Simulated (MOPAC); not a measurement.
Job for MOPAC: PM6 on CS, a point of a bond scan (R = 3.524 Å).

```
PM6 1SCF PRECISE CHARGE=0 THREADS=1
CS

C     -0.00000000 1    -0.00000000 1    -1.11416208 1
S      0.00000000 1     0.00000000 1     2.40937550 1
```

Program output:

```
*******************************************************************************
 **                                                                           **
 **                              MOPAC v23.2.5                                **
 **                                                                           **
 *******************************************************************************
 ** MOPAC's Digital Object Identifier: https://doi.org/10.5281/zenodo.6511958 **
 **                                                                           **
 ** Please cite the open-source release paper for use of this MOPAC version:  **
 ** J. E. Moussa and J. J. P. Stewart (2026)                                  **
 ** MOPAC: An open-source semiempirical molecular orbital program             **
 ** J. Open Source Softw., 11(119), 8025, https://doi.org/10.21105/joss.08025 **
 *******************************************************************************

                              PM6 CALCULATION RESULTS

 *******************************************************************************
 *  PM6        - The PM6 Hamiltonian to be used
 *
 *
 *
 *                 CHARGE ON SYSTEM = 0
 *
 *
 *
 *  PRECISE    - TIGHTER CRITERIA TO BE USED
 *  1SCF       - DO 1 SCF AND THEN STOP
 *  THREADS=1  - MULTI-THREADING NOT USED
 *  T=         - A TIME OF 172800.0 SECONDS REQUESTED
 *  DUMP=N     - RESTART FILE WRITTEN EVERY 7200.0 SECONDS REQUESTED
 *******************************************************************************
PM6 1SCF PRECISE CHARGE=0 THREADS=1
 CS

   ATOM   CHEMICAL          X               Y               Z
  NUMBER   SYMBOL      (ANGSTROMS)     (ANGSTROMS)     (ANGSTROMS)

     1       C         -0.00000000  *  -0.00000000  *  -1.11416208  *
     2       S          0.00000000  *   0.00000000  *   2.40937550  *



          CARTESIAN COORDINATES

    NO.       ATOM           X           Y           Z

     1         C         -0.0000     -0.0000     -1.1142
     2         S          0.0000      0.0000      2.4094

 General Reference for PM6:
 "Optimization of Parameters for Semiempirical Methods V: Modification of NDDO Approximations
 and Application to 70 Elements", J. J. P. Stewart, J. Mol. Mod., 13, 1173-1213 (2007)
 URL: https://link.springer.com/article/10.1007/s00894-007-0233-4

           Empirical Formula: C S  =     2 atoms



      MOLECULAR POINT GROUP   :   C*v


      RHF CALCULATION, NO. OF DOUBLY OCCUPIED LEVELS = 5


 -------------------------------------------------------------------------------
 PM6 1SCF PRECISE CHARGE=0 THREADS=1
 CS



     1SCF WAS SPECIFIED, SO BFGS WAS NOT USED
     SCF FIELD WAS ACHIEVED


                              PM6 CALCULATION
                                                       MOPAC v23.2.5 Linux




          FINAL HEAT OF FORMATION =        303.68995 KCAL/MOL =    1270.63877 KJ/MOL


          COSMO AREA              =         97.17 SQUARE ANGSTROMS
          COSMO VOLUME            =         77.37 CUBIC ANGSTROMS

          IONIZATION POTENTIAL    =          7.902197 EV
          HOMO LUMO ENERGIES (EV) =         -7.902 -3.200
          NO. OF FILLED LEVELS    =          5
          MOLECULAR WEIGHT        =         44.0710         POINT GROUP:  C*v

          MOLECULAR DIMENSIONS (Angstroms)

            Atom       Atom       Distance
            S     2    C     1     3.52354
            S     2    C     1     0.00000
            C     1    S     2     0.00000


          SCF CALCULATIONS        =          1





   ATOM   CHEMICAL          X               Y               Z
  NUMBER   SYMBOL      (ANGSTROMS)     (ANGSTROMS)     (ANGSTROMS)

     1       C         -0.00000000  *  -0.00000000  *  -1.11416208  *
     2       S          0.00000000  *   0.00000000  *   2.40937550  *

                             CARTESIAN COORDINATES

   1    C       -0.000000000    -0.000000000    -1.114162080
   2    S        0.000000000     0.000000000     2.409375500


           Empirical Formula: C S  =     2 atoms



      MOLECULAR POINT GROUP   :   C*v


                  EIGENVALUES
 -24.57320 -17.31950  -9.05644  -9.05644  -7.90220  -3.19978  -0.69195  -0.69195
   0.35103   0.42739   0.42739   0.74720   0.74720


              NET ATOMIC CHARGES AND DIPOLE CONTRIBUTIONS

  ATOM NO.   TYPE          CHARGE      No. of ELECS.   s-Pop       p-Pop       d-Pop
    1          C           0.241463        3.7585     1.99863     1.75991
    2          S          -0.241463        6.2415     1.99998     4.23112     0.01037
 DIPOLE           X         Y         Z       TOTAL
 POINT-CHG.     0.000     0.000    -4.087     4.087
 HYBRID         0.000    -0.000     0.576     0.576
 SUM            0.000    -0.000    -3.510     3.510


          ATOMIC ORBITAL ELECTRON POPULATIONS

     Atom    s        px        py        pz      x^2-y^2     xz        z^2       yz        xy
    1  C   1.99863   0.00008   0.00008   1.75975
    2  S   1.99998   1.99581   1.99581   0.23949   0.00000   0.00411   0.00216   0.00411   0.00000

 **********************
 *                    *
 * JOB ENDED NORMALLY *
 *                    *
 **********************




 == MOPAC DONE ==
```

The run finished.

Cost: around 0.04 core-seconds (rough).
